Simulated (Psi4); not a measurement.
# wB97X-V/def2-SVP run of C2H6OS (dimethyl sulfoxide)

Aim: the vertical singlet–triplet gap of C2H6OS (dimethyl sulfoxide) at wB97X-V/def2-SVP, from 2 runs. 

Program for the calculation: Psi4 1.11.

1 further run of the same task is left out (set aside as unsound or not needed).

**Experimental background.**

From NIST CCCBDB, for the gas: dipole moment 3.96 D.

The runs below are set against these values where they give the same quantity.

## Step 1: Starting point

The species is C2H6OS (10 atoms), meant as a singlet with charge 0. As SMILES, `CS(C)=O`. Geometry: relaxed at PBE0-D4/def2-TZVP.

Bond lengths: C1–S2 1.799 Å, S2–C3 1.799 Å, S2–O4 1.481 Å, C1–H5 1.090 Å, C1–H6 1.091 Å, C1–H7 1.091 Å, C3–H8 1.091 Å, C3–H9 1.091 Å, C3–H10 1.090 Å. Some angles: C1–S2–C3 96.4°, C1–S2–O4 106.7°, C3–S2–O4 106.7°, S2–C1–H5 106.7°, S2–C1–H6 109.1°, S2–C1–H7 110.0°, S2–C3–H8 109.1°, S2–C3–H9 110.0°, S2–C3–H10 106.7°, H5–C1–H6 109.9°.

## Step 2: A single-point energy at wB97X-V/def2-SVP

input.dat reads:

```
memory 1600 MB

molecule {
  0 1
  C
  S 1 1.798761
  C 2 1.798759 1 96.35413
  O 2 1.481214 3 106.73448 1 -109.6317
  H 1 1.089891 2 106.73235 4 -67.0794
  H 1 1.091419 5 109.87445 2 -118.16653
  H 1 1.091442 5 109.79256 6 -122.63129
  H 3 1.09142 2 109.11976 4 -51.69717
  H 3 1.091442 8 111.22633 2 121.53657
  H 3 1.0899 8 109.87285 9 121.77815
  symmetry c1
}

set {
  basis                def2-SVP
  puream               true
  e_convergence        1e-09
  d_convergence        1e-08
  scf_type             pk
  dft_radial_points    99
  dft_spherical_points 590
}

energy_value, wavefunction = energy("wb97x-v", return_wfn=True)
print_variables()
```

The run is started by

```bash
$ psi4 -n 1 input.dat output.dat
```

output.dat:

```text
[...]
  Running in c1 symmetry.
[...]
  Nuclear repulsion =  185.060661360774645
[...]
  Multiplicity = 1
[...]
  Nalpha       = 21
  Nbeta        = 21
[...]
    Number of basis functions: 90
[...]
   @RKS iter   1:  -552.59911273612761   -7.94193e-02   7.85623e-03 ADIIS/DIIS
[...]
   @RKS iter  12:  -552.82523679687495   -1.47793e-12   2.77131e-09 DIIS
[...]
    Orbital Energies [Eh]
    ---------------------
    Doubly Occupied:
       1A    -88.944715     2A    -19.154951     3A    -10.309062
       4A    -10.309027     5A     -8.133207     6A     -6.093868
       7A     -6.093137     8A     -6.086149     9A     -1.133446
      10A     -0.921663    11A     -0.848946    12A     -0.716291
      13A     -0.587740    14A     -0.573739    15A     -0.570398
      16A     -0.534970    17A     -0.502033    18A     -0.497840
      19A     -0.455546    20A     -0.361876    21A     -0.318018
[...]
  @RKS Final Energy:  -552.82523679687495
   => Energetics <=
    Nuclear Repulsion Energy =            185.0606613607746453
    One-Electron Energy =               -1126.4110781754095569
    Two-Electron Energy =                 422.6534630588209325
    DFT Exchange-Correlation Energy =     -34.2959070588921406
    Empirical Dispersion Energy =           0.0000000000000000
    VV10 Nonlocal Energy =                  0.1676240178310079
    Total Energy =                       -552.8252367968749468
[...]
 Multipole Moments:
 ------------------------------------------------------------------------------------
     Multipole            Electronic (a.u.)      Nuclear  (a.u.)        Total (a.u.)
 ------------------------------------------------------------------------------------
 L = 1.  Multiply by 2.5417464519 to convert [e a0] to [Debye]
 Dipole X            :          0.4890810           -1.5234111           -1.0343301
 Dipole Y            :          3.5903260           -4.4800531           -0.8897271
 Dipole Z            :          3.2124812           -4.0085815           -0.7961003
 Magnitude           :                                                    1.5796293
[...]
```

Wall time 2.2 min (1 thread of Intel Xeon 6975P-C (Granite Rapids), shared host); peak memory 1 GiB.

## Step 3: The triplet, same level

calc.dat reads:

```
memory 1600 mb

molecule geom {
  0 3
  C     -0.538550     1.024850    -0.710330
  S      0.372860    -0.522470    -0.813650
  C      0.684560    -0.688070     0.950140
  O     -0.608280    -1.572080    -1.173760
  H     -0.871540     1.260960    -1.720890
  H     -1.402420     0.887630    -0.057570
  H      0.113550     1.818420    -0.341200
  H     -0.268360    -0.698370     1.482150
  H      1.320930     0.128790     1.295130
  H      1.197260    -1.639630     1.089980
  symmetry c1
  no_reorient
  no_com
}

set basis def2-SVP
set reference uks
set puream true
set e_convergence 1e-09
set d_convergence 1e-08
set scf_type pk
set dft_radial_points 99
set dft_spherical_points 590
set maxiter 100

result, w = energy('wb97x-v', return_wfn=True)
```

The run is started by

```bash
$ psi4 -n 1 calc.dat calc.out
```

calc.out:

```text
[...]
  Running in c1 symmetry.
[...]
  Nuclear repulsion =  185.060626188869293
[...]
  Multiplicity = 3
[...]
  Nalpha       = 22
  Nbeta        = 20
[...]
    Number of basis functions: 90
[...]
   @UKS iter   1:  -552.39534388326524    1.24348e-01   7.30465e-03 DIIS/ADIIS
[...]
   @UKS iter  22:  -552.61127492565731    2.88765e-11   3.02021e-09 DIIS
[...]
   @S^2 Observed:                2.009031728E+00
[...]
    Orbital Energies [Eh]
    ---------------------
    Alpha Occupied:
       1A    -88.945198     2A    -19.251353     3A    -10.291283
       4A    -10.291207     5A     -8.133772     6A     -6.096401
       7A     -6.092621     8A     -6.089502     9A     -1.196426
      10A     -0.936840    11A     -0.844029    12A     -0.734264
      13A     -0.601660    14A     -0.587556    15A     -0.581752
      16A     -0.539974    17A     -0.528701    18A     -0.506003
      19A     -0.496610    20A     -0.424700    21A     -0.397180
      22A     -0.106326
    Alpha Virtual:
      23A      0.133298    24A      0.136387    25A      0.177195
[...]
  @UKS Final Energy:  -552.61127492565731
   => Energetics <=
    Nuclear Repulsion Energy =            185.0606261888692927
    One-Electron Energy =               -1125.7919239577549888
    Two-Electron Energy =                 422.2413875571989479
    DFT Exchange-Correlation Energy =     -34.2887718418036229
    Empirical Dispersion Energy =           0.0000000000000000
    VV10 Nonlocal Energy =                  0.1674071278330314
    Total Energy =                       -552.6112749256573125
[...]
 Multipole Moments:
 ------------------------------------------------------------------------------------
     Multipole            Electronic (a.u.)      Nuclear  (a.u.)        Total (a.u.)
 ------------------------------------------------------------------------------------
 L = 1.  Multiply by 2.5417464519 to convert [e a0] to [Debye]
 Dipole X            :         -3.4911845            3.9022844            0.4111000
 Dipole Y            :         33.1566568          -32.4233161            0.7333407
 Dipole Z            :         36.7784941          -36.3243534            0.4541407
 Magnitude           :                                                    0.9555289
[...]
```

Wall time 4.2 min (1 thread of Intel Xeon 6975P-C (Granite Rapids), shared host); peak memory 1 GiB.

## Step 4: Summary of results

Level: wB97X-V/def2-SVP.

| quantity | value |
| --- | --- |
| singlet: total energy | -552.82524 Eh |
| singlet: dipole moment | 4.02 D |
| singlet: HOMO energy | -8.65 eV |
| singlet: LUMO energy | 3.61 eV |
| singlet: HOMO–LUMO gap | 12.27 eV |
| triplet: total energy | -552.61127 Eh |
| triplet: dipole moment | 2.43 D |
| triplet: HOMO energy (highest over α and β) | -2.89 eV |
| triplet: LUMO energy (lowest over α and β) | -1.85 eV |
| triplet: ⟨S²⟩ | 2.009 |
| vertical energy of the triplet above the singlet | 5.822 eV |

In words: At this shape the triplet lies 5.82 eV (134 kcal/mol) above the singlet. At wB97X-V/def2-SVP: The measured dipole moment is 3.96 D (NIST CCCBDB); the computed value is 0.06 D (1.4 %) too high.
